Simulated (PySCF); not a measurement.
# Sulfuryl fluoride (SO2F2): core binding energies at several levels of theory, part 3 of 4

PySCF 2.14.0. Atoms count from 0.

### 10 Core-electron binding energies: CAM-B3LYP, X2C

The job: settings as JSON, then the geometry in Å.

```
{"job": {"kind": "xps", "xc": "CAM-B3LYP"}, "charge": 0, "multiplicity": 1}
O      0.888682    -0.628035    -1.060122
S      0.149425    -0.085218     0.029165
O      0.519555    -0.150889     1.402767
F     -1.338066    -0.587779    -0.101419
F     -0.188644     1.416057    -0.309418
```

Method: delta-SCF UKS CAM-B3LYP, pcX-2 on the ionised atom, pcseg-1 elsewhere, spin-free X2C.

Output:

```text
ground state, core basis on atom 0 (O), 105 functions
  cycle   1  E = -749.08388251  |g| = 1.24e+00
  cycle   2  E = -748.77377937  |g| = 1.85e+00
  cycle   3  E = -749.36661483  |g| = 1.75e-01
  cycle   4  E = -749.37106408  |g| = 6.46e-02
  cycle   5  E = -749.37170078  |g| = 7.67e-03
  cycle   6  E = -749.37170765  |g| = 4.21e-03
  cycle   7  E = -749.37171134  |g| = 1.52e-03
  cycle   8  E = -749.37170995  |g| = 1.74e-04
  E(ground) = -749.37209047 Eh
hole in O 1s of atom 0
  cycle   1  E = -728.70207553  |g| = 2.23e+00
  cycle   2  E = -728.46837966  |g| = 2.07e+00
  cycle   3  E = -729.44471841  |g| = 4.45e-01
  cycle   4  E = -729.47204625  |g| = 3.22e-01
  cycle   5  E = -729.50869102  |g| = 5.62e-02
  cycle   6  E = -729.50964788  |g| = 1.97e-02
  cycle   7  E = -729.50977118  |g| = 4.14e-03
  cycle   8  E = -729.50977980  |g| = 9.93e-04
  cycle   9  E = -729.50978167  |g| = 2.62e-04
  E(ion) = -729.51010662 Eh   <S^2> = 0.7582   hole on atom = 1.000   binding energy = 540.472 eV
ground state, core basis on atom 1 (S), 116 functions
  cycle   1  E = -749.54873338  |g| = 2.83e-01
  cycle   2  E = -749.54723655  |g| = 1.83e-01
  cycle   3  E = -749.55063219  |g| = 9.53e-02
  cycle   4  E = -749.55211736  |g| = 1.68e-02
  cycle   5  E = -749.55216124  |g| = 5.36e-03
  cycle   6  E = -749.55216629  |g| = 5.65e-04
  cycle   7  E = -749.55216614  |g| = 3.77e-04
  E(ground) = -749.55219882 Eh
hole in S 1s of atom 1
  cycle   1  E = -657.04318794  |g| = 5.14e+00
  cycle   2  E = -657.03747674  |g| = 2.49e+00
  cycle   3  E = -657.45838660  |g| = 1.45e+00
  cycle   4  E = -658.16482261  |g| = 2.91e-01
  cycle   5  E = -658.18675758  |g| = 1.49e-01
  cycle   6  E = -658.19413602  |g| = 2.63e-02
  cycle   7  E = -658.19434860  |g| = 3.24e-03
  cycle   8  E = -658.19435411  |g| = 6.00e-04
  cycle   9  E = -658.19435499  |g| = 3.87e-04
  E(ion) = -658.19438479 Eh   <S^2> = 0.7516   hole on atom = 1.000   binding energy = 2485.973 eV
hole in S 2p of atom 1
  cycle   1  E = -742.60471215  |g| = 1.55e+00
  cycle   2  E = -742.33895471  |g| = 1.59e+00
  cycle   3  E = -742.90878909  |g| = 5.10e-01
  cycle   4  E = -742.99319579  |g| = 9.89e-02
  cycle   5  E = -742.99520827  |g| = 6.54e-02
  cycle   6  E = -742.99661106  |g| = 7.42e-03
  cycle   7  E = -742.99663302  |g| = 9.68e-04
  cycle   8  E = -742.99663449  |g| = 3.72e-04
  E(ion) = -742.99666043 Eh   <S^2> = 0.7519   hole on atom = 1.002   binding energy = 178.385 eV
  2p3/2 = 178.070 eV   2p1/2 = 179.302 eV
ground state, core basis on atom 3 (F), 105 functions
  cycle   1  E = -749.39144037  |g| = 9.84e-02
  cycle   2  E = -749.39124726  |g| = 6.58e-02
  cycle   3  E = -749.39166436  |g| = 3.92e-02
  cycle   4  E = -749.39189720  |g| = 3.44e-03
  cycle   5  E = -749.39189934  |g| = 1.21e-03
  cycle   6  E = -749.39189677  |g| = 2.40e-04
  E(ground) = -749.39243388 Eh
hole in F 1s of atom 3
  cycle   1  E = -722.94483458  |g| = 2.60e+00
  cycle   2  E = -723.02911378  |g| = 2.04e+00
  cycle   3  E = -723.79118529  |g| = 4.28e-01
  cycle   4  E = -723.81220076  |g| = 3.30e-01
  cycle   5  E = -723.85073992  |g| = 3.31e-02
  cycle   6  E = -723.85102840  |g| = 1.55e-02
  cycle   7  E = -723.85110586  |g| = 1.97e-03
  cycle   8  E = -723.85110836  |g| = 6.61e-04
  cycle   9  E = -723.85110890  |g| = 4.05e-04
  E(ion) = -723.85184648 Eh   <S^2> = 0.7558   hole on atom = 1.000   binding energy = 694.995 eV
```

It took 8.9 s on 1 thread of Intel Xeon 6975P-C, shared host; peak memory 0.47 GiB.

Binding energies by hole, beside the orbital energy of the ground state; the difference holds orbital relaxation and, for a density functional, its self-interaction error:

| hole | stands for | environment | ΔSCF (eV; 2p as the shell's mean) | −ε (eV) | ⟨S²⟩ | measured (eV) |
| --- | --- | --- | --- | --- | --- | --- |
| O1s on O0 | O0, O2 | S=O oxygen | 540.47 | 524.9 | 0.758 | 540.30 |
| S1s on S1 | S1 | sulfonyl sulfur | 2485.97 | 2436.0 | 0.752 | – |
| S2p on S1 | S1 | sulfonyl sulfur | 178.48 | 170.4 | 0.752 | – |
| F1s on F3 | F3, F4 | fluorine bonded to S | 694.99 | 676.8 | 0.756 | 695.40 |

Measured: gas; Avanzino, Jolly, Lazarus, Perry, Rietz, Schaaf, An X-ray photoelectron spectroscopic study of some isoelectronic compounds, LBL-3502 (Inorg. Chem. 1975).

Each hole run stands for the others of its class of like atoms.

With the spin-orbit splitting: S1 2p3/2 178.07, 2p1/2 179.30 eV. The table gives each 2p level as the mean over the whole 2p shell (two parts 2p3/2, one part 2p1/2), which differs a little from the single hole in the log.

### 11 Core holes by ΔSCF: SCAN, X2C

Settings changed since step 10:

```diff
@@ -1,2 +1,2 @@
-{"job": {"kind": "xps", "xc": "CAM-B3LYP"}, "charge": 0, "multiplicity": 1}
+{"job": {"kind": "xps", "basis": "pcX-1"}, "charge": 0, "multiplicity": 1}
 O      0.888682    -0.628035    -1.060122
```

Method: delta-SCF UKS SCAN, pcX-1 on the ionised atom, pcseg-1 elsewhere, spin-free X2C.

Output:

```text
ground state, core basis on atom 0 (O), 84 functions
  cycle   1  E = -749.05834210  |g| = 1.23e+00
  cycle   2  E = -747.87247027  |g| = 2.78e+00
  cycle   3  E = -749.29881291  |g| = 4.44e-01
  cycle   4  E = -749.32955469  |g| = 1.50e-01
  cycle   5  E = -749.33285466  |g| = 4.25e-02
  cycle   6  E = -749.33304247  |g| = 2.66e-02
  cycle   7  E = -749.33317898  |g| = 3.97e-03
  cycle   8  E = -749.33318148  |g| = 7.85e-04
  cycle   9  E = -749.33318134  |g| = 3.29e-04
  E(ground) = -749.35002298 Eh
hole in O 1s of atom 0
  cycle   1  E = -728.65803348  |g| = 2.22e+00
  cycle   2  E = -727.69836727  |g| = 2.45e+00
  cycle   3  E = -729.09782057  |g| = 9.64e-01
  cycle   4  E = -729.26851575  |g| = 7.05e-01
  cycle   5  E = -729.43436164  |g| = 2.59e-01
  cycle   6  E = -729.45541768  |g| = 9.56e-02
  cycle   7  E = -729.45833721  |g| = 2.02e-02
  cycle   8  E = -729.45849870  |g| = 3.92e-03
  cycle   9  E = -729.45850693  |g| = 1.11e-03
  cycle  10  E = -729.45850808  |g| = 1.18e-03
  cycle  11  E = -729.45850864  |g| = 4.16e-04
  E(ion) = -729.48008077 Eh   <S^2> = 0.7652   hole on atom = 1.000   binding energy = 540.689 eV
ground state, core basis on atom 1 (S), 96 functions
  cycle   1  E = -749.48334542  |g| = 2.72e-01
  cycle   2  E = -749.48251102  |g| = 8.94e-02
  cycle   3  E = -749.48021219  |g| = 1.42e-01
  cycle   4  E = -749.48385557  |g| = 2.35e-02
  cycle   5  E = -749.48393771  |g| = 1.13e-02
  cycle   6  E = -749.48396013  |g| = 9.27e-04
  cycle   7  E = -749.48396196  |g| = 4.91e-04
  E(ground) = -749.48355313 Eh
hole in S 1s of atom 1
  cycle   1  E = -656.90482822  |g| = 5.07e+00
  cycle   2  E = -656.38583803  |g| = 2.73e+00
  cycle   3  E = -656.35651590  |g| = 2.04e+00
  cycle   4  E = -657.97631407  |g| = 4.56e-01
  cycle   5  E = -657.95577616  |g| = 5.15e-01
  cycle   6  E = -658.05348166  |g| = 7.48e-02
  cycle   7  E = -658.05531990  |g| = 1.24e-02
  cycle   8  E = -658.05537677  |g| = 1.91e-03
  cycle   9  E = -658.05537553  |g| = 2.01e-03
  cycle  10  E = -658.05537858  |g| = 8.62e-04
  cycle  11  E = -658.05537779  |g| = 5.41e-04
  cycle  12  E = -658.05537891  |g| = 1.48e-04
  E(ion) = -658.05280270 Eh   <S^2> = 0.7524   hole on atom = 1.000   binding energy = 2487.957 eV
hole in S 2p of atom 1
  cycle   1  E = -742.48513885  |g| = 1.53e+00
  cycle   2  E = -741.84560244  |g| = 1.86e+00
  cycle   3  E = -742.62452357  |g| = 8.09e-01
  cycle   4  E = -742.84319685  |g| = 2.90e-01
  cycle   5  E = -742.86607828  |g| = 1.57e-01
  cycle   6  E = -742.87465792  |g| = 1.77e-02
  cycle   7  E = -742.87476721  |g| = 5.90e-03
  cycle   8  E = -742.87477359  |g| = 4.59e-03
  cycle   9  E = -742.87478073  |g| = 2.23e-03
  cycle  10  E = -742.87478311  |g| = 8.36e-04
  cycle  11  E = -742.87478453  |g| = 5.32e-04
  cycle  12  E = -742.87478427  |g| = 1.18e-04
  E(ion) = -742.88532790 Eh   <S^2> = 0.7534   hole on atom = 1.002   binding energy = 179.547 eV
  2p3/2 = 179.245 eV   2p1/2 = 180.477 eV
ground state, core basis on atom 3 (F), 84 functions
  cycle   1  E = -749.32641784  |g| = 1.15e-01
  cycle   2  E = -749.32061876  |g| = 2.07e-01
  cycle   3  E = -749.32873604  |g| = 2.75e-02
  cycle   4  E = -749.32883662  |g| = 1.68e-02
  cycle   5  E = -749.32888240  |g| = 2.75e-03
  cycle   6  E = -749.32888319  |g| = 4.45e-04
  E(ground) = -749.35250496 Eh
hole in F 1s of atom 3
  cycle   1  E = -722.88639767  |g| = 2.58e+00
  cycle   2  E = -722.48063398  |g| = 2.31e+00
  cycle   3  E = -723.43605586  |g| = 9.25e-01
  cycle   4  E = -723.62058835  |g| = 6.30e-01
  cycle   5  E = -723.76212646  |g| = 1.55e-01
  cycle   6  E = -723.76902611  |g| = 6.40e-02
  cycle   7  E = -723.77039318  |g| = 7.90e-03
  cycle   8  E = -723.77041590  |g| = 4.12e-03
  cycle   9  E = -723.77041348  |g| = 4.69e-03
  cycle  10  E = -723.77042322  |g| = 4.03e-04
  E(ion) = -723.79989179 Eh   <S^2> = 0.7580   hole on atom = 1.000   binding energy = 695.322 eV
```

Run time: 4.5 s. Hardware: 1 thread of Intel Xeon 6975P-C, shared host; peak memory 0.47 GiB.

The holes in one table. −ε is the ground-state orbital energy:

| hole | stands for | environment | ΔSCF (eV; 2p as the shell's mean) | −ε (eV) | ⟨S²⟩ | measured (eV) |
| --- | --- | --- | --- | --- | --- | --- |
| O1s on O0 | O0, O2 | S=O oxygen | 540.69 | 518.5 | 0.765 | 540.30 |
| S1s on S1 | S1 | sulfonyl sulfur | 2487.96 | 2424.2 | 0.752 | – |
| S2p on S1 | S1 | sulfonyl sulfur | 179.66 | 166.7 | 0.753 | – |
| F1s on F3 | F3, F4 | fluorine bonded to S | 695.32 | 669.0 | 0.758 | 695.40 |

Measured: gas; Avanzino, Jolly, Lazarus, Perry, Rietz, Schaaf, An X-ray photoelectron spectroscopic study of some isoelectronic compounds, LBL-3502 (Inorg. Chem. 1975).

Each hole run stands for the others of its class of like atoms.

With the spin-orbit splitting: S1 2p3/2 179.25, 2p1/2 180.48 eV. The table gives each 2p level as the mean over the whole 2p shell (two parts 2p3/2, one part 2p1/2), which differs a little from the single hole in the log.

### 12 Core holes by ΔSCF: SCAN, X2C

Settings changed since step 11:

```diff
@@ -1,2 +1,2 @@
-{"job": {"kind": "xps", "basis": "pcX-1"}, "charge": 0, "multiplicity": 1}
+{"job": {"kind": "xps", "basis": "cc-pCVTZ"}, "charge": 0, "multiplicity": 1}
 O      0.888682    -0.628035    -1.060122
```

Level: delta-SCF UKS SCAN, cc-pCVTZ on the ionised atom, pcseg-1 elsewhere, spin-free X2C.

Output:

```text
ground state, core basis on atom 0 (O), 103 functions
  cycle   1  E = -749.10118045  |g| = 1.24e+00
  cycle   2  E = -747.87234944  |g| = 2.82e+00
  cycle   3  E = -749.34333287  |g| = 4.62e-01
  cycle   4  E = -749.37652694  |g| = 1.58e-01
  cycle   5  E = -749.38010765  |g| = 5.22e-02
  cycle   6  E = -749.38045419  |g| = 2.77e-02
  cycle   7  E = -749.38060492  |g| = 4.63e-03
  cycle   8  E = -749.38060643  |g| = 8.81e-04
  cycle   9  E = -749.38060571  |g| = 3.95e-04
  E(ground) = -749.39758292 Eh
hole in O 1s of atom 0
  cycle   1  E = -728.70000018  |g| = 2.22e+00
  cycle   2  E = -727.74013668  |g| = 2.47e+00
  cycle   3  E = -729.15236735  |g| = 9.57e-01
  cycle   4  E = -729.30739846  |g| = 7.22e-01
  cycle   5  E = -729.48224041  |g| = 2.63e-01
  cycle   6  E = -729.50395489  |g| = 9.72e-02
  cycle   7  E = -729.50697015  |g| = 2.05e-02
  cycle   8  E = -729.50713120  |g| = 4.37e-03
  cycle   9  E = -729.50714282  |g| = 1.17e-03
  cycle  10  E = -729.50714374  |g| = 1.18e-03
  cycle  11  E = -729.50714445  |g| = 4.85e-04
  E(ion) = -729.52846145 Eh   <S^2> = 0.7659   hole on atom = 1.000   binding energy = 540.666 eV
ground state, core basis on atom 1 (S), 115 functions
  cycle   1  E = -749.47250204  |g| = 2.16e-01
  cycle   2  E = -749.45491745  |g| = 3.59e-01
  cycle   3  E = -749.47701327  |g| = 6.92e-02
  cycle   4  E = -749.47770892  |g| = 3.54e-02
  cycle   5  E = -749.47793048  |g| = 4.36e-03
  cycle   6  E = -749.47793098  |g| = 3.15e-03
  cycle   7  E = -749.47793329  |g| = 4.35e-04
  E(ground) = -749.47850067 Eh
hole in S 1s of atom 1
  cycle   1  E = -656.97331902  |g| = 4.82e+00
  cycle   2  E = -655.93568396  |g| = 3.11e+00
  cycle   3  E = -656.12999497  |g| = 2.20e+00
  cycle   4  E = -658.04227130  |g| = 4.61e-01
  cycle   5  E = -658.03522948  |g| = 4.77e-01
  cycle   6  E = -658.11701620  |g| = 1.01e-01
  cycle   7  E = -658.12039564  |g| = 1.34e-02
  cycle   8  E = -658.12045913  |g| = 2.34e-03
  cycle   9  E = -658.12045587  |g| = 3.83e-03
  cycle  10  E = -658.12046139  |g| = 8.49e-04
  cycle  11  E = -658.12046033  |g| = 7.95e-04
  cycle  12  E = -658.12046164  |g| = 1.44e-04
  E(ion) = -658.11933466 Eh   <S^2> = 0.7522   hole on atom = 1.000   binding energy = 2486.010 eV
hole in S 2p of atom 1
  cycle   1  E = -742.51603325  |g| = 1.58e+00
  cycle   2  E = -741.52168991  |g| = 2.21e+00
  cycle   3  E = -742.64062625  |g| = 8.65e-01
  cycle   4  E = -742.88130267  |g| = 3.03e-01
  cycle   5  E = -742.90029300  |g| = 2.13e-01
  cycle   6  E = -742.91612818  |g| = 1.89e-02
  cycle   7  E = -742.91623467  |g| = 7.58e-03
  cycle   8  E = -742.91623904  |g| = 6.97e-03
  cycle   9  E = -742.91625926  |g| = 1.43e-03
  cycle  10  E = -742.91626056  |g| = 4.44e-04
  E(ion) = -742.92780720 Eh   <S^2> = 0.7537   hole on atom = 1.002   binding energy = 178.253 eV
  2p3/2 = 177.973 eV   2p1/2 = 179.198 eV
ground state, core basis on atom 3 (F), 103 functions
  cycle   1  E = -749.38581148  |g| = 8.75e-02
  cycle   2  E = -749.38170268  |g| = 1.74e-01
  cycle   3  E = -749.38700146  |g| = 1.98e-02
  cycle   4  E = -749.38706068  |g| = 9.23e-03
  cycle   5  E = -749.38707198  |g| = 2.06e-03
  cycle   6  E = -749.38707366  |g| = 6.64e-04
  cycle   7  E = -749.38707402  |g| = 3.42e-04
  E(ground) = -749.41070859 Eh
hole in F 1s of atom 3
  cycle   1  E = -722.93997543  |g| = 2.58e+00
  cycle   2  E = -722.53196718  |g| = 2.33e+00
  cycle   3  E = -723.49902454  |g| = 9.26e-01
  cycle   4  E = -723.67592753  |g| = 6.45e-01
  cycle   5  E = -723.82426063  |g| = 1.57e-01
  cycle   6  E = -723.83127690  |g| = 6.73e-02
  cycle   7  E = -723.83278678  |g| = 8.24e-03
  cycle   8  E = -723.83281603  |g| = 3.20e-03
  cycle   9  E = -723.83281270  |g| = 4.35e-03
  cycle  10  E = -723.83281780  |g| = 4.99e-04
  E(ion) = -723.86241275 Eh   <S^2> = 0.7585   hole on atom = 1.000   binding energy = 695.205 eV
```

It took 6.2 s on 1 thread of Intel Xeon 6975P-C, shared host; peak memory 0.47 GiB.

The holes in one table. −ε is the ground-state orbital energy:

| hole | stands for | environment | ΔSCF (eV; 2p as the shell's mean) | −ε (eV) | ⟨S²⟩ | measured (eV) |
| --- | --- | --- | --- | --- | --- | --- |
| O1s on O0 | O0, O2 | S=O oxygen | 540.67 | 518.7 | 0.766 | 540.30 |
| S1s on S1 | S1 | sulfonyl sulfur | 2486.01 | 2422.2 | 0.752 | – |
| S2p on S1 | S1 | sulfonyl sulfur | 178.38 | 165.7 | 0.754 | – |
| F1s on F3 | F3, F4 | fluorine bonded to S | 695.20 | 669.2 | 0.758 | 695.40 |

Measured: gas; Avanzino, Jolly, Lazarus, Perry, Rietz, Schaaf, An X-ray photoelectron spectroscopic study of some isoelectronic compounds, LBL-3502 (Inorg. Chem. 1975).

Each hole run stands for the others of its class of like atoms.

With the spin-orbit splitting: S1 2p3/2 177.97, 2p1/2 179.20 eV. The table gives each 2p level as the mean over the whole 2p shell (two parts 2p3/2, one part 2p1/2), which differs a little from the single hole in the log.

### 13 Core-electron binding energies: SCAN, X2C

Settings changed since step 12:

```diff
@@ -1,2 +1,2 @@
-{"job": {"kind": "xps", "basis": "cc-pCVTZ"}, "charge": 0, "multiplicity": 1}
+{"job": {"kind": "xps", "basis": "def2-TZVP"}, "charge": 0, "multiplicity": 1}
 O      0.888682    -0.628035    -1.060122
```

Level: delta-SCF UKS SCAN, def2-TZVP on the ionised atom, pcseg-1 elsewhere, spin-free X2C.

Output:

```text
ground state, core basis on atom 0 (O), 91 functions
  cycle   1  E = -749.10155740  |g| = 1.24e+00
  cycle   2  E = -747.87037462  |g| = 2.82e+00
  cycle   3  E = -749.34306961  |g| = 4.62e-01
  cycle   4  E = -749.37633668  |g| = 1.57e-01
  cycle   5  E = -749.37992928  |g| = 5.20e-02
  cycle   6  E = -749.38031076  |g| = 2.47e-02
  cycle   7  E = -749.38042743  |g| = 3.46e-03
  cycle   8  E = -749.38043040  |g| = 7.92e-04
  cycle   9  E = -749.38042969  |g| = 4.00e-04
  E(ground) = -749.39796068 Eh
hole in O 1s of atom 0
  cycle   1  E = -728.69899748  |g| = 2.14e+00
  cycle   2  E = -727.79139718  |g| = 2.24e+00
  cycle   3  E = -729.07932026  |g| = 1.02e+00
  cycle   4  E = -729.33958640  |g| = 6.23e-01
  cycle   5  E = -729.46022632  |g| = 2.67e-01
  cycle   6  E = -729.48299988  |g| = 9.65e-02
  cycle   7  E = -729.48601712  |g| = 1.86e-02
  cycle   8  E = -729.48615677  |g| = 4.23e-03
  cycle   9  E = -729.48616787  |g| = 1.15e-03
  cycle  10  E = -729.48617091  |g| = 1.03e-03
  cycle  11  E = -729.48617004  |g| = 5.19e-04
  cycle  12  E = -729.48617004  |g| = 1.10e-04
  E(ion) = -729.50795639 Eh   <S^2> = 0.7653   hole on atom = 1.000   binding energy = 541.235 eV
ground state, core basis on atom 1 (S), 93 functions
  cycle   1  E = -749.44520669  |g| = 1.89e-01
  cycle   2  E = -749.42487496  |g| = 3.79e-01
  cycle   3  E = -749.45120026  |g| = 3.67e-02
  cycle   4  E = -749.45143460  |g| = 1.26e-02
  cycle   5  E = -749.45145885  |g| = 3.49e-03
  cycle   6  E = -749.45145740  |g| = 2.49e-03
  cycle   7  E = -749.45145995  |g| = 2.27e-04
  E(ground) = -749.45376729 Eh
hole in S 1s of atom 1
  cycle   1  E = -656.88554136  |g| = 3.46e+00
  cycle   2  E = -655.86308608  |g| = 2.77e+00
  cycle   3  E = -656.46105249  |g| = 1.89e+00
  cycle   4  E = -657.84610139  |g| = 3.78e-01
  cycle   5  E = -657.82372304  |g| = 4.56e-01
  cycle   6  E = -657.89994567  |g| = 5.69e-02
  cycle   7  E = -657.90112146  |g| = 7.66e-03
  cycle   8  E = -657.90114335  |g| = 2.32e-03
  cycle   9  E = -657.90114462  |g| = 2.38e-03
  cycle  10  E = -657.90114640  |g| = 7.45e-04
  cycle  11  E = -657.90114566  |g| = 7.30e-04
  cycle  12  E = -657.90114592  |g| = 1.88e-04
  E(ion) = -657.90321552 Eh   <S^2> = 0.7522   hole on atom = 1.000   binding energy = 2491.217 eV
hole in S 2p of atom 1
  cycle   1  E = -742.48699495  |g| = 1.49e+00
  cycle   2  E = -741.51134469  |g| = 2.13e+00
  cycle   3  E = -742.62375802  |g| = 8.25e-01
  cycle   4  E = -742.84355622  |g| = 2.87e-01
  cycle   5  E = -742.86422143  |g| = 1.78e-01
  cycle   6  E = -742.87528770  |g| = 1.44e-02
  cycle   7  E = -742.87535921  |g| = 5.80e-03
  cycle   8  E = -742.87535876  |g| = 7.06e-03
  cycle   9  E = -742.87537569  |g| = 1.11e-03
  cycle  10  E = -742.87537766  |g| = 3.28e-04
  E(ion) = -742.88831578 Eh   <S^2> = 0.7534   hole on atom = 1.002   binding energy = 178.655 eV
  2p3/2 = 178.396 eV   2p1/2 = 179.615 eV
ground state, core basis on atom 3 (F), 91 functions
  cycle   1  E = -749.38881129  |g| = 1.00e-01
  cycle   2  E = -749.38352744  |g| = 1.97e-01
  cycle   3  E = -749.39023351  |g| = 2.40e-02
  cycle   4  E = -749.39032831  |g| = 9.45e-03
  cycle   5  E = -749.39034292  |g| = 2.44e-03
  cycle   6  E = -749.39034324  |g| = 5.65e-04
  cycle   7  E = -749.39034317  |g| = 3.45e-04
  E(ground) = -749.41400340 Eh
hole in F 1s of atom 3
  cycle   1  E = -722.94057341  |g| = 2.46e+00
  cycle   2  E = -722.57200525  |g| = 2.08e+00
  cycle   3  E = -723.43667317  |g| = 9.78e-01
  cycle   4  E = -723.69549584  |g| = 5.61e-01
  cycle   5  E = -723.80408586  |g| = 1.57e-01
  cycle   6  E = -723.81105456  |g| = 6.80e-02
  cycle   7  E = -723.81259536  |g| = 7.22e-03
  cycle   8  E = -723.81261549  |g| = 2.59e-03
  cycle   9  E = -723.81261546  |g| = 3.26e-03
  cycle  10  E = -723.81262072  |g| = 4.79e-04
  E(ion) = -723.84285265 Eh   <S^2> = 0.7575   hole on atom = 1.000   binding energy = 695.826 eV
```

Run time: 5 s. Hardware: 1 thread of Intel Xeon 6975P-C, shared host; peak memory 0.47 GiB.

The holes in one table. −ε is the ground-state orbital energy:

| hole | stands for | environment | ΔSCF (eV; 2p as the shell's mean) | −ε (eV) | ⟨S²⟩ | measured (eV) |
| --- | --- | --- | --- | --- | --- | --- |
| O1s on O0 | O0, O2 | S=O oxygen | 541.23 | 518.7 | 0.765 | 540.30 |
| S1s on S1 | S1 | sulfonyl sulfur | 2491.22 | 2424.5 | 0.752 | – |
| S2p on S1 | S1 | sulfonyl sulfur | 178.80 | 165.8 | 0.753 | – |
| F1s on F3 | F3, F4 | fluorine bonded to S | 695.83 | 669.4 | 0.757 | 695.40 |

Measured: gas; Avanzino, Jolly, Lazarus, Perry, Rietz, Schaaf, An X-ray photoelectron spectroscopic study of some isoelectronic compounds, LBL-3502 (Inorg. Chem. 1975).

Each hole run stands for the others of its class of like atoms.

With the spin-orbit splitting: S1 2p3/2 178.40, 2p1/2 179.61 eV. The table gives each 2p level as the mean over the whole 2p shell (two parts 2p3/2, one part 2p1/2), which differs a little from the single hole in the log.

[end of part 3 of 4]
